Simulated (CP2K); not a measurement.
# HF/3-21G run of HNO (nitroxyl)

Aim: the vertical electron affinity of HNO (nitroxyl) at HF/3-21G, from 2 runs. 

The calculation is run with CP2K 2026.2.

**Experimental background.**

From NIST CCCBDB, for the gas: dipole moment 1.67 D.

The results are compared with them further down.

## (1) The molecule

The species is HNO (3 atoms), meant as a singlet with charge 0. As SMILES, `N=O`. The coordinates come from a PBE0-D4/def2-TZVP relaxation.

Bond lengths: N1–O2 1.190 Å, N1–H3 1.063 Å. Angles: O2–N1–H3 108.9°.

## (2) The energy at HF/3-21G

Input file molecule.xyz:

```xyz
3

N     -0.283700     0.312790    -0.117160
O      0.755300     0.397200     0.456500
H     -0.471600    -0.709980    -0.339350
```

Input file qs.inp:

```
&GLOBAL
 PROJECT_NAME qs
 RUN_TYPE ENERGY
 PRINT_LEVEL MEDIUM
&END GLOBAL
&FORCE_EVAL
 METHOD QUICKSTEP
 &DFT
  BASIS_SET_FILE_NAME ./3_21g.basis
  POTENTIAL_FILE_NAME POTENTIAL
  CHARGE 0
  MULTIPLICITY 1
  &QS
   METHOD GAPW
   EPS_DEFAULT 1.0E-10
  &END QS
  &MGRID
   CUTOFF 280
   REL_CUTOFF 50
   NGRIDS 4
  &END MGRID
  &POISSON
   PERIODIC NONE
   POISSON_SOLVER WAVELET
  &END POISSON
  &SCF
   SCF_GUESS ATOMIC
   EPS_SCF 1.0E-06
   MAX_SCF 30
   &OT ON
    MINIMIZER DIIS
    PRECONDITIONER FULL_ALL
   &END OT
   &OUTER_SCF
    EPS_SCF 1.0E-06
    MAX_SCF 5
   &END OUTER_SCF
  &END SCF
  &XC
   &XC_FUNCTIONAL NONE
   &END XC_FUNCTIONAL
   &HF
    FRACTION 1
    &SCREENING
     EPS_SCHWARZ 1.0E-10
     SCREEN_ON_INITIAL_P F
    &END SCREENING
    &INTERACTION_POTENTIAL
     POTENTIAL_TYPE COULOMB
    &END INTERACTION_POTENTIAL
    &MEMORY
     MAX_MEMORY 1050
    &END MEMORY
   &END HF
  &END XC
  &PRINT
   &MOMENTS
    PERIODIC F
    REFERENCE COM
    MAX_MOMENT 1
   &END MOMENTS
   &MO_CUBES
    NLUMO 5
    NHOMO -1
    WRITE_CUBE F
   &END MO_CUBES
   &LOWDIN ON
   &END LOWDIN
   &HIRSHFELD OFF
   &END HIRSHFELD
  &END PRINT
 &END DFT
 &SUBSYS
  &CELL
   ABC [angstrom] 11.2 11.2 11.2
   PERIODIC NONE
  &END CELL
  &TOPOLOGY
   COORD_FILE_NAME molecule.xyz
   COORD_FILE_FORMAT XYZ
   &CENTER_COORDINATES
   &END CENTER_COORDINATES
  &END TOPOLOGY
  &KIND N
   BASIS_SET 3-21G
   POTENTIAL ALL
   LEBEDEV_GRID 194
   RADIAL_GRID 100
  &END KIND
  &KIND O
   BASIS_SET 3-21G
   POTENTIAL ALL
   LEBEDEV_GRID 194
   RADIAL_GRID 100
  &END KIND
  &KIND H
   BASIS_SET 3-21G
   POTENTIAL ALL
   LEBEDEV_GRID 194
   RADIAL_GRID 100
  &END KIND
 &END SUBSYS
&END FORCE_EVAL
```

Run with:

```
$ OMP_NUM_THREADS=1 cp2k.psmp qs.inp > qs.out
```

What it wrote:

```text
CP2K| version string:                                       CP2K version 2026.2
[...]
 GLOBAL| Method name                                                        CP2K
[...]
 GLOBAL| Run type                                                         ENERGY
[...]
 DFT| Spin restricted Kohn-Sham (RKS) calculation                            RKS
 DFT| Multiplicity                                                             1
[...]
 DFT| Charge                                                                   0
[...]
 QS| Method:                                                                GAPW
[...]
 QS| Density cutoff [a.u.]:                                                140.0
[...]
 QS| Relative density cutoff [a.u.]:                                        25.0
[...]
                             - Atoms:                                          3
[...]
                             - Spherical basis functions:                     20
[...]
 Number of electrons:                                                         16
[...]
     1 OT DIIS     0.15E+00    0.9     0.36525666      -125.9715940330 -1.26E+02
[...]
    21 OT DIIS     0.15E+00    0.5     0.00000086      -129.0359995166 -2.35E-10
  *** SCF run converged in    21 steps ***
[...]
  Overlap energy of the core charge distribution:               0.00000012547819
  Self energy of the core charge distribution:               -122.12017092992252
  Core Hamiltonian energy:                                    -13.01947510767986
  Hartree energy:                                              36.71871497275453
  Exchange-correlation energy:                                  0.00000000000000
  Hartree-Fock Exchange energy:                               -15.04340968965770
[...]
                     Mulliken Population Analysis
 #  Atom  Element  Kind  Atomic population                           Net charge
       1     N        1          6.970327                              0.029673
       2     O        2          8.329037                             -0.329037
       3     H        3          0.700636                              0.299364
 # Total charge                             16.000000                 -0.000000
[...]
  Dipole moment [Debye]
    X= -0.8588117E+00 Y= -0.1841607E+01 Z= -0.6824968E+00  Total=      2.1435662
[...]
 HOMO - LUMO gap [eV] :   14.188145
 ENERGY| Total FORCE_EVAL ( QS ) energy [hartree]           -129.035999516569490
[...]
```

Wall time 12 s (1 thread of Arm Neoverse V2, shared host); peak memory 0.7 GiB.

## (3) The doublet anion at the same level

Input file qs.inp:

```
&GLOBAL
   PROJECT_NAME qs
   RUN_TYPE ENERGY
   PRINT_LEVEL MEDIUM
&END GLOBAL

&FORCE_EVAL
   METHOD QUICKSTEP
   &DFT
      BASIS_SET_FILE_NAME ./3_21g.basis
      POTENTIAL_FILE_NAME POTENTIAL
      CHARGE -1
      MULTIPLICITY 2
      SPIN_POLARIZED T
      &QS
         METHOD GAPW
         EPS_DEFAULT 1.0E-10
      &END QS
      &MGRID
         CUTOFF 280
         REL_CUTOFF 50
         NGRIDS 4
      &END MGRID
      &POISSON
         PERIODIC NONE
         POISSON_SOLVER WAVELET
      &END POISSON
      &SCF
         SCF_GUESS ATOMIC
         EPS_SCF 1.0E-07
         MAX_SCF 150
         ADDED_MOS 3
         &DIAGONALIZATION
            ALGORITHM STANDARD
         &END DIAGONALIZATION
         &MIXING
            METHOD DIRECT_P_MIXING
            ALPHA 0.4
         &END MIXING
      &END SCF
      &XC
         &XC_FUNCTIONAL NONE
         &END XC_FUNCTIONAL
         &HF
            FRACTION 1
            &SCREENING
               EPS_SCHWARZ 1.0E-10
            &END SCREENING
            &MEMORY
               MAX_MEMORY 1050
            &END MEMORY
         &END HF
      &END XC
      &PRINT
         &MOMENTS
            PERIODIC F
            REFERENCE COM
            MAX_MOMENT 1
         &END MOMENTS
         &MO ON
            ENERGIES T
            OCCUPATION_NUMBERS T
            NDIGITS 6
            &EACH
               QS_SCF 0
            &END EACH
            ADD_LAST NUMERIC
         &END MO
         &LOWDIN ON
         &END LOWDIN
         &HIRSHFELD OFF
         &END HIRSHFELD
      &END PRINT
   &END DFT
   &SUBSYS
      &CELL
         ABC 11.2 11.2 11.2
         PERIODIC NONE
      &END CELL
      &COORD
         N     -0.283700     0.312790    -0.117160
         O      0.755300     0.397200     0.456500
         H     -0.471600    -0.709980    -0.339350
      &END COORD
      &TOPOLOGY
         &CENTER_COORDINATES
         &END CENTER_COORDINATES
      &END TOPOLOGY
      &KIND N
         BASIS_SET 3-21G
         POTENTIAL ALL
         LEBEDEV_GRID 194
         RADIAL_GRID 100
      &END KIND
      &KIND O
         BASIS_SET 3-21G
         POTENTIAL ALL
         LEBEDEV_GRID 194
         RADIAL_GRID 100
      &END KIND
      &KIND H
         BASIS_SET 3-21G
         POTENTIAL ALL
         LEBEDEV_GRID 194
         RADIAL_GRID 100
      &END KIND
   &END SUBSYS
&END FORCE_EVAL
```

Run with:

```
$ OMP_NUM_THREADS=1 cp2k.psmp qs.inp > qs.out
```

What it wrote:

```text
CP2K| version string:                                       CP2K version 2026.2
[...]
 GLOBAL| Method name                                                        CP2K
[...]
 GLOBAL| Run type                                                         ENERGY
[...]
 DFT| Spin unrestricted (spin-polarized) Kohn-Sham calculation               UKS
 DFT| Multiplicity                                                             2
[...]
 DFT| Charge                                                                  -1
[...]
 QS| Method:                                                                GAPW
[...]
 QS| Density cutoff [a.u.]:                                                140.0
[...]
 QS| Relative density cutoff [a.u.]:                                        25.0
[...]
                             - Atoms:                                          3
[...]
                             - Spherical basis functions:                     20
[...]
 Number of electrons:                                                          9
[...]
     1 P_Mix/Diag. 0.40E+00    1.0     0.28170248      -134.2856393173 -1.34E+02
[...]
    23 DIIS/Diag.  0.26E-06    0.6     0.00000007      -128.9744348026 -3.41E-13
  *** SCF run converged in    23 steps ***
[...]
  Overlap energy of the core charge distribution:               0.00000012547819
  Self energy of the core charge distribution:               -122.12017092992252
  Core Hamiltonian energy:                                    -12.11966443301032
  Hartree energy:                                              36.20979584089805
  Exchange-correlation energy:                                  0.00000000000000
  Hartree-Fock Exchange energy:                               -15.53239657858722
[...]
  Ideal and single determinant S**2 :                    0.750000       0.759478
[...]
                     Mulliken Population Analysis
 #  Atom  Element  Kind  Atomic population (alpha,beta) Net charge  Spin moment
       1     N        1         3.970238     3.356298    -0.326536     0.613939
       2     O        2         4.579767     4.118099    -0.697867     0.461668
       3     H        3         0.449995     0.525602     0.024403    -0.075608
 # Total charge and spin        9.000000     8.000000    -1.000000     1.000000
[...]
  Dipole moment [Debye]
    X=  0.1356855E+00 Y= -0.7488655E+00 Z= -0.1441921E-01  Total=      0.7611951
 ENERGY| Total FORCE_EVAL ( QS ) energy [hartree]           -128.974434802556004
[...]
```

Run time: 16 s. Hardware: 1 thread of Arm Neoverse V2, shared host; peak memory 0.74 GiB.

## (4) Outcome

Level: HF/3-21G.

```
                                         quantity          value
                        singlet HNO: total energy  -129.03600 Eh
                       singlet HNO: dipole moment         2.14 D
                         singlet HNO: HOMO energy      -11.20 eV
                         singlet HNO: LUMO energy        2.98 eV
                       singlet HNO: HOMO–LUMO gap       14.19 eV
                      doublet anion: total energy  -128.97443 Eh
doublet anion: HOMO energy (highest over α and β)        0.50 eV
 doublet anion: LUMO energy (lowest over α and β)       15.66 eV
                              doublet anion: ⟨S²⟩          0.759
vertical electron affinity (to the doublet anion)      -1.675 eV
```

**Reading.** The anion lies 1.68 eV (162 kJ/mol) above the neutral: the electron isn't bound at this level, and such a value depends on the basis. Without diffuse functions anions come out too high. Hartree–Fock misses the correlation that binds many anions. At HF/3-21G: Experiment gives 1.67 D for the dipole moment (NIST CCCBDB), so the computed value is 0.47 D (28 %) too high. The HOMO (doublet anion) lies at positive energy, 0.50 eV: the electron is unbound at this level or held by a compact basis; values depend on the basis.
